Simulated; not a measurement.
# CH2N (quartet): a spread of methods, bases and active spaces at angle C2–N1–H3 = 160.1°

Aim: run CH2N (quartet) at one geometry under a spread of methods, basis sets, frozen cores, active spaces and options, and see what each costs and gives.

Computed with an electronic-structure code, Gaussian basis. Level: the settings change from run to run.

## (1) What is computed

The geometry derives from a PBE0/def2-TZVP stationary point (not a proven minimum). One angle is set to the value named; bond lengths are kept.

4 atoms, charge 0, spin multiplicity 4.

Atoms are counted from 1 here; the program's logs count them from 0.

Bond lengths: N1–C2 1.434 Å, N1–H3 1.028 Å, C2–H4 1.090 Å. Angles: C2–N1–H3 160.1°, N1–C2–H4 121.0°.

As a file:

```
N    -0.08866    0.16946    0.62347
C     0.17963   -0.20292   -0.73488
H    -0.32564    0.75066    1.43773
H    -0.58268   -0.68755   -1.34483
```

## (2) MP2 on ROHF/cc-pVDZ

The input, in.yaml:

```yaml
crystal:
  periodic: [false, false, false]
  atoms:
    - {symbol: N, position_ang: [-0.088664, 0.169457, 0.623472]}
    - {symbol: C, position_ang: [0.179625, -0.202915, -0.734880]}
    - {symbol: H, position_ang: [-0.325635, 0.750664, 1.437728]}
    - {symbol: H, position_ang: [-0.582684, -0.687553, -1.344827]}
basis:
  gaussian: {orbitals: cc-pVDZ}
magnetization: {spin_polarized: false, initial_magnetization: 3}
correlation: {method: mp2, electrons: outside_noble_gas}
scf: {lower_state_search: light}
output: {forces: true}
```

Launch:

```console
$ dft run in.yaml --threads 1 --pin off --events-out ev --progress --plain --max-ram 2393MiB
```

Output:

```text
Functional definition: HF
  name "HF"
  cite "Fock, Z. Phys. 61, 126 (1930) doi:10.1007/BF01340294"
  parent pbe
  exchange = exact_x
  correlation = 0
359 factors; integrals over basis functions are off by at most 8.3e-4 eV
mean field evaluation 1: about -2536.6214 eV, gradient 1.3e1 eV
mean field evaluation 2: about -2536.6217 eV, gradient 1.3e1 eV
mean field evaluation 4: about -2537.7978 eV, gradient 1.5e0 eV
mean field evaluation 8: about -2537.8782 eV, gradient 2.2e-1 eV
mean field evaluation 16: about -2537.9150 eV, gradient 2.0e-6 eV
mean field evaluation 32: about -2537.8994 eV, gradient 4.9e-1 eV
mean field -2537.91499319 eV, -93.2666557393 hartree, gradient 2.0e-6 eV, S^2 3.750000; 4 other end points of the search recorded, 0 dependent functions left out
mean field evaluation 64: about -2537.9112 eV, gradient 8.6e-2 eV
2 core orbitals not correlated: weight in the atoms' cores, before any rotation towards them, 1.000 or more for the frozen orbitals, at most 0.000 for the correlated occupied ones
reference -2537.91499319 eV, -93.2666557393 hartree; 7, 4 occupied and 29, 32 virtual orbitals, 359 factors
second order -6.04914463 eV of doubles, -0.14800926 eV of singles
the calculation of the forces begins
Total energy: -2544.11214709 eV, -93.4943969442 hartree
Atom 0 at    -0.088664     0.169457     0.623472 Å, force     0.514991    -1.910129     0.769684 eV/Å
Atom 1 at     0.179625    -0.202915    -0.734880 Å, force    -0.157404     1.306446     0.857895 eV/Å
Atom 2 at    -0.325635     0.750664     1.437728 Å, force    -0.097450     0.671625    -1.508399 eV/Å
Atom 3 at    -0.582684    -0.687553    -1.344827 Å, force    -0.260137    -0.067942    -0.119180 eV/Å
Dipole moment:    -0.164162     0.136796     0.213815 e Å
```

Run time: 0.57 s. Hardware: 1 thread of Arm Neoverse V1, shared host.

## (3) NEVPT2(3,6)/cc-pVDZ

in.yaml, as its differences from that of step 2:

```diff
@@ -10,4 +10,3 @@
 magnetization: {spin_polarized: false, initial_magnetization: 3}
-correlation: {method: mp2, electrons: outside_noble_gas}
-scf: {lower_state_search: light}
-output: {forces: true}
+correlation: {method: sc_nevpt2, electrons: outside_noble_gas, active_space: {window: {electrons: 3, orbitals: 6}}}
+accuracy: high
```

Launched as before.

Output:

```text
Functional definition: HF
  name "HF"
  cite "Fock, Z. Phys. 61, 126 (1930) doi:10.1007/BF01340294"
  parent pbe
  exchange = exact_x
  correlation = 0
786 factors; integrals over basis functions are off by at most 2.8e-9 eV
mean field evaluation 1: about -2536.6214 eV, gradient 1.3e1 eV
mean field evaluation 2: about -2536.6218 eV, gradient 1.3e1 eV
mean field evaluation 4: about -2537.7979 eV, gradient 1.5e0 eV
mean field evaluation 8: about -2537.8782 eV, gradient 2.2e-1 eV
mean field evaluation 16: about -2537.9150 eV, gradient 1.6e-6 eV
mean field evaluation 32: about -2537.7233 eV, gradient 1.3e0 eV
mean field -2537.91503178 eV, -93.2666571573 hartree, gradient 2.2e-8 eV, S^2 3.750000; 4 other end points of the search recorded, 0 dependent functions left out
reference -2537.91503178 eV, -93.2666571573 hartree; 9, 6 occupied and 29, 32 virtual orbitals, 786 factors
state -2538.01710339 eV, -93.2704082197 hartree
state -2538.01710339 eV, -93.2704082197 hartree; corrected -2544.03000196 eV, -93.4913781666 hartree
Total energy: -2544.03000196 eV, -93.4913781666 hartree
```

Run time: 1.9 s. Hardware: 1 thread of Arm Neoverse V1, shared host.

From the report: 20 determinants; active occupations 1.00, 1.00, 1.00, 0.00, 0.00, 0.00.

## (4) NEVPT2(3,10)/cc-pVDZ

The input, in.yaml:

```yaml
crystal:
  periodic: [false, false, false]
  atoms:
    - {symbol: N, position_ang: [-0.088664, 0.169457, 0.623472]}
    - {symbol: C, position_ang: [0.179625, -0.202915, -0.734880]}
    - {symbol: H, position_ang: [-0.325635, 0.750664, 1.437728]}
    - {symbol: H, position_ang: [-0.582684, -0.687553, -1.344827]}
basis:
  gaussian: {orbitals: cc-pVDZ, point_charges: [{charge: 0.50, position_ang: [4.322, -0.281, 0.749]}]}
magnetization: {spin_polarized: false, initial_magnetization: 3}
correlation: {method: sc_nevpt2, electrons: outside_noble_gas, active_space: {window: {electrons: 3, orbitals: 10}, states: [{multiplicity: 4, weights: [0.5, 0.5, 1]}]}}
output: {forces: true}
```

Same command.

Output:

```text
Functional definition: HF
  name "HF"
  cite "Fock, Z. Phys. 61, 126 (1930) doi:10.1007/BF01340294"
  parent pbe
  exchange = exact_x
  correlation = 0
686 factors; integrals over basis functions are off by at most 1.2e-7 eV
mean field evaluation 1: about -2536.6871 eV, gradient 1.3e1 eV
mean field evaluation 2: about -2536.6874 eV, gradient 1.3e1 eV
mean field evaluation 4: about -2537.8383 eV, gradient 1.6e0 eV
mean field evaluation 8: about -2537.9217 eV, gradient 2.1e-1 eV
mean field evaluation 16: about -2537.9665 eV, gradient 2.9e-1 eV
mean field evaluation 32: about -2537.9660 eV, gradient 4.5e-2 eV
mean field -2537.96684191 eV, -93.2685611443 hartree, gradient 2.6e-6 eV, S^2 3.750000; 4 other end points of the search recorded, 0 dependent functions left out
reference -2537.96684191 eV, -93.2685611443 hartree; 9, 6 occupied and 29, 32 virtual orbitals, 686 factors
state -2537.73088274 eV, -93.2598898048 hartree
state -2532.36236354 eV, -93.0626003631 hartree
state -2531.10590321 eV, -93.0164262979 hartree
state -2537.73088274 eV, -93.2598898048 hartree; corrected -2544.26259260 eV, -93.4999257148 hartree
state -2532.36236354 eV, -93.0626003631 hartree; corrected -2539.39914811 eV, -93.3211974264 hartree
state -2531.10590321 eV, -93.0164262979 hartree; corrected -2537.59556512 eV, -93.2549169739 hartree
the calculation of the forces begins
Total energy: -2539.71321773 eV, -93.3327392723 hartree
Atom 0 at    -0.088664     0.169457     0.623472 Å, force     1.587973    -1.703739    -3.787875 eV/Å
Atom 1 at     0.179625    -0.202915    -0.734880 Å, force     1.035725     2.025389     4.668579 eV/Å
Atom 2 at    -0.325635     0.750664     1.437728 Å, force    -0.688438     0.927120     0.990609 eV/Å
Atom 3 at    -0.582684    -0.687553    -1.344827 Å, force    -1.962543    -1.237194    -1.862465 eV/Å
Dipole moment:     0.180772     0.275919     0.395057 e Å
```

Run time: 4.1 s. Hardware: 1 thread of Arm Neoverse V1, shared host.

From the report: 120 determinants; active occupations 1.00, 1.00, 0.50, 0.25, 0.25, 0.00, 0.00, 0.00, 0.00, 0.00.

## (5) MRCISD+Q(relaxed)(7,6)/STO-3G

The input, in.yaml:

```yaml
crystal:
  periodic: [false, false, false]
  atoms:
    - {symbol: N, position_ang: [-0.088664, 0.169457, 0.623472]}
    - {symbol: C, position_ang: [0.179625, -0.202915, -0.734880]}
    - {symbol: H, position_ang: [-0.325635, 0.750664, 1.437728]}
    - {symbol: H, position_ang: [-0.582684, -0.687553, -1.344827]}
basis:
  gaussian: {orbitals: STO-3G, point_charges: [{charge: 0.50, position_ang: [4.002, 0.187, -0.929]}]}
magnetization: {spin_polarized: false, initial_magnetization: 3}
correlation: {method: fic_mrcisd_q_relaxed, electrons: outside_noble_gas, active_space: {window: {electrons: 7, orbitals: 6}}}
scf: {lower_state_search: off}
```

Launched as before.

Output:

```text
Functional definition: HF
  name "HF"
  cite "Fock, Z. Phys. 61, 126 (1930) doi:10.1007/BF01340294"
  parent pbe
  exchange = exact_x
  correlation = 0
these checks for a lower state are left out or cut short: stability, starts, cluster_reference, orbital_swaps, neighbouring_geometries, increment
156 factors; integrals over basis functions are off by at most 3.0e-5 eV
mean field evaluation 1: about -2504.0088 eV, gradient 8.6e0 eV
mean field evaluation 2: about -2504.0818 eV, gradient 8.6e0 eV
mean field evaluation 4: about -2505.0161 eV, gradient 1.8e0 eV
mean field evaluation 8: about -2505.1297 eV, gradient 2.2e-1 eV
mean field evaluation 16: about -2505.1809 eV, gradient 1.3e-2 eV
mean field -2505.18090606 eV, -92.0637002253 hartree, gradient 1.2e-6 eV, S^2 3.750000; 0 other end points of the search recorded, 0 dependent functions left out
reference -2505.18090606 eV, -92.0637002253 hartree; 9, 6 occupied and 3, 6 virtual orbitals, 156 factors
state -2505.91880234 eV, -92.0908174134 hartree
contracted CI cycle   1: correlation 0.00000000 eV, 0.0000000000 hartree, residual 8.03e0 eV
contracted CI cycle   2: correlation -1.30727754 eV, -0.0480415636 hartree, residual 1.89e0 eV
contracted CI cycle   3: correlation -1.38236170 eV, -0.0508008553 hartree, residual 5.98e-1 eV
contracted CI cycle   4: correlation -1.38970900 eV, -0.0510708639 hartree, residual 2.68e-1 eV
contracted CI cycle   5: correlation -1.39130724 eV, -0.0511295980 hartree, residual 1.02e-1 eV
contracted CI cycle   6: correlation -1.39156339 eV, -0.0511390112 hartree, residual 5.00e-2 eV
contracted CI cycle   7: correlation -1.39162300 eV, -0.0511412019 hartree, residual 2.58e-2 eV
contracted CI cycle   8: correlation -1.39164241 eV, -0.0511419153 hartree, residual 1.35e-2 eV
contracted CI cycle   9: correlation -1.39164790 eV, -0.0511421169 hartree, residual 6.39e-3 eV
contracted CI cycle  10: correlation -1.39164921 eV, -0.0511421651 hartree, residual 3.33e-3 eV
contracted CI cycle  11: correlation -1.39164958 eV, -0.0511421787 hartree, residual 1.84e-3 eV
contracted CI cycle  12: correlation -1.39164971 eV, -0.0511421835 hartree, residual 1.25e-3 eV
state -2505.91880234 eV, -92.0908174134 hartree; corrected -2507.35816707 eV, -92.1437130913 hartree
Total energy: -2507.35816707 eV, -92.1437130913 hartree
Checks for a lower state left out: stability, starts, cluster_reference, orbital_swaps, neighbouring_geometries, increment
```

Wall time 0.39 s (1 thread of Arm Neoverse V1, shared host).

From the report: 90 determinants; active occupations 1.99, 1.98, 1.01, 1.00, 1.00, 0.03.

## (6) CCSD on ROHF/6-31++G**

The input, in.yaml:

```yaml
crystal:
  periodic: [false, false, false]
  atoms:
    - {symbol: N, position_ang: [-0.088664, 0.169457, 0.623472]}
    - {symbol: C, position_ang: [0.179625, -0.202915, -0.734880]}
    - {symbol: H, position_ang: [-0.325635, 0.750664, 1.437728]}
    - {symbol: H, position_ang: [-0.582684, -0.687553, -1.344827]}
basis:
  gaussian: {orbitals: "6-31++G**"}
magnetization: {spin_polarized: false, initial_magnetization: 3}
correlation: {method: ccsd, electrons: outside_noble_gas, diis_vectors: 4}
output: {forces: true}
```

Same command.

Output:

```text
Functional definition: HF
  name "HF"
  cite "Fock, Z. Phys. 61, 126 (1930) doi:10.1007/BF01340294"
  parent pbe
  exchange = exact_x
  correlation = 0
461 factors; integrals over basis functions are off by at most 8.6e-4 eV
mean field evaluation 1: about -2536.4967 eV, gradient 1.5e1 eV
mean field evaluation 2: about -2536.4977 eV, gradient 1.5e1 eV
mean field evaluation 4: about -2537.8139 eV, gradient 2.2e0 eV
mean field evaluation 8: about -2537.9091 eV, gradient 3.2e-1 eV
mean field evaluation 16: about -2537.9440 eV, gradient 2.0e-6 eV
mean field evaluation 32: about -2537.9349 eV, gradient 1.2e-1 eV
mean field evaluation 64: about -2537.6897 eV, gradient 8.2e-2 eV
mean field evaluation 96: about -2532.4056 eV, gradient 6.5e-3 eV
mean field -2537.94396239 eV, -93.2677203375 hartree, gradient 2.0e-6 eV, S^2 3.750000; 6 other end points of the search recorded, 0 dependent functions left out
mean field evaluation 128: about -2538.1419 eV, gradient 3.3e-1 eV
determinant -2537.94396239 eV, -93.2677203375 hartree, with singles and doubles -2545.05274414 eV, -93.5289632484 hartree
determinant -2537.68967080 eV, -93.2583752940 hartree, with singles and doubles -2544.82388448 eV, -93.5205528111 hartree
determinant -2537.94396239 eV, -93.2677203375 hartree, with singles and doubles -2545.07634090 eV, -93.5298304134 hartree
determinant -2537.68967080 eV, -93.2583752940 hartree, with singles and doubles -2544.84559059 eV, -93.5213504960 hartree
2 core orbitals not correlated: weight in the atoms' cores, before any rotation towards them, 1.000 or more for the frozen orbitals, at most 0.000 for the correlated occupied ones
reference -2537.94396239 eV, -93.2677203375 hartree; 7, 4 occupied and 41, 44 virtual orbitals, 461 factors
second order -6.19457862 eV of doubles, -0.14547704 eV of singles
cycle   1  -7.13237741 eV  change    1.1e-6 eV  update   3.5e-6
cycle   2  -7.13237529 eV  change    2.1e-6 eV  update   2.5e-6
cycle   3  -7.13237446 eV  change    8.3e-7 eV  update   1.3e-6
cycle   4  -7.13237426 eV  change    2.0e-7 eV  update   6.0e-7
cycle   5  -7.13237424 eV  change    1.7e-8 eV  update   3.4e-7
cycle   6  -7.13237428 eV  change   -3.7e-8 eV  update   2.6e-7
cycle   7  -7.13237429 eV  change   -8.0e-9 eV  update   2.3e-7
cycle   8  -7.13237430 eV  change   -1.1e-8 eV  update   2.2e-7
cycle   1  -7.13237430 eV  update   2.1e-7
cycle   2  -7.13237428 eV  change    1.9e-8 eV  update   2.0e-7
cycle   3  -7.13237424 eV  change    4.2e-8 eV  update   1.9e-7
cycle   4  -7.13237409 eV  change    1.5e-7 eV  update   1.7e-7
cycle   5  -7.13237396 eV  change    1.3e-7 eV  update   1.2e-7
the calculation of the forces begins
Total energy: -2545.07633635 eV, -93.5298302462 hartree
Atom 0 at    -0.088664     0.169457     0.623472 Å, force     0.282797    -1.766363     1.144785 eV/Å
Atom 1 at     0.179625    -0.202915    -0.734880 Å, force    -0.394798     1.075882     0.339654 eV/Å
Atom 2 at    -0.325635     0.750664     1.437728 Å, force     0.029382     0.567000    -1.660730 eV/Å
Atom 3 at    -0.582684    -0.687553    -1.344827 Å, force     0.082619     0.123481     0.176291 eV/Å
Dipole moment:    -0.171933     0.135902     0.185138 e Å
```

Wall time 10 s (1 thread of Arm Neoverse V1, shared host).

From the report: correlation -7.1324 eV; T1 0.038; largest double amplitude 0.02.

## (7) CISD/x2c-TZVPPall

in.yaml, as its differences from that of step 6:

```diff
@@ -8,5 +8,5 @@
 basis:
-  gaussian: {orbitals: "6-31++G**"}
+  gaussian: {orbitals: x2c-TZVPPall}
 magnetization: {spin_polarized: false, initial_magnetization: 3}
-correlation: {method: ccsd, electrons: outside_noble_gas, diis_vectors: 4}
-output: {forces: true}
+correlation: {active_space: {ras: {orbitals: [4, 3, 81], electrons: 11, max_holes: 2, max_particles: 2}, fixed_orbitals: true}}
+scf: {lower_state_search: off}
```

Same command.

Output:

```text
Functional definition: HF
  name "HF"
  cite "Fock, Z. Phys. 61, 126 (1930) doi:10.1007/BF01340294"
  parent pbe
  exchange = exact_x
  correlation = 0
these checks for a lower state are left out or cut short: stability, starts, cluster_reference, orbital_swaps, neighbouring_geometries, increment
546 factors; integrals over basis functions are off by at most 1.0e-3 eV
mean field evaluation 1: about -2538.4852 eV, gradient 1.4e1 eV
mean field evaluation 2: about -2538.4877 eV, gradient 1.4e1 eV
mean field evaluation 4: about -2539.7868 eV, gradient 1.8e0 eV
mean field evaluation 8: about -2539.8680 eV, gradient 3.2e-1 eV
mean field evaluation 16: about -2539.9070 eV, gradient 1.0e-6 eV
mean field -2539.90697443 eV, -93.3398596994 hartree, gradient 2.3e-6 eV, S^2 3.750000; 0 other end points of the search recorded, 0 dependent functions left out
reference -2539.90697443 eV, -93.3398596994 hartree; 9, 6 occupied and 81, 84 virtual orbitals, 546 factors
state -2547.94061000 eV, -93.6350903614 hartree
Total energy: -2547.94061000 eV, -93.6350903614 hartree
Relativity: scalar
Checks for a lower state left out: stability, starts, cluster_reference, orbital_swaps, neighbouring_geometries, increment
```

Wall time 1.7 min (1 thread of Arm Neoverse V1, shared host); peak memory 0.75 GiB.

From the report: 1,397,200 determinants.

## (8) The runs in one table

Where basis and cores are those of an earlier UCCSDT(Q)/cc-pVDZ run (-2545.1523 eV), and the state is the same kind, the miss against it is given.

```csv
level,correlated,functions,energy (eV),from UCCSDT(Q) (meV),time
MP2 on ROHF/cc-pVDZ,outside noble gas,38,-2544.1121,1040.1,0.57 s
"NEVPT2(3,6)/cc-pVDZ",outside noble gas,38,-2544.0300,1122.3,1.9 s
"NEVPT2(3,10)/cc-pVDZ (mean of several states, beside a point charge)",outside noble gas,38,-2539.7132,,4.1 s
"MRCISD+Q(relaxed)(7,6)/STO-3G (beside a point charge)",outside noble gas,12,-2507.3582,,0.39 s
CCSD on ROHF/6-31++G**,outside noble gas,50,-2545.0763,,10 s
CISD/x2c-TZVPPall,outside noble gas,90,-2547.9406,,1.7 min
```

## (9) Summary of results

| quantity | value |
| --- | --- |
| runs | 6 |
| quickest | MRCISD+Q(relaxed)(7,6)/STO-3G (beside a point charge), 0.39 s |
| slowest | CISD/x2c-TZVPPall, 1.7 min |
| nearest to UCCSDT(Q) | MP2 on ROHF/cc-pVDZ (+1040.1 meV) |

Total energies in different bases or with other cores can't be set against each other. CISD/x2c-TZVPPall took 263 times as long as MRCISD+Q(relaxed)(7,6)/STO-3G (beside a point charge). Among the comparable runs the misses span +1040 to +1122 meV.
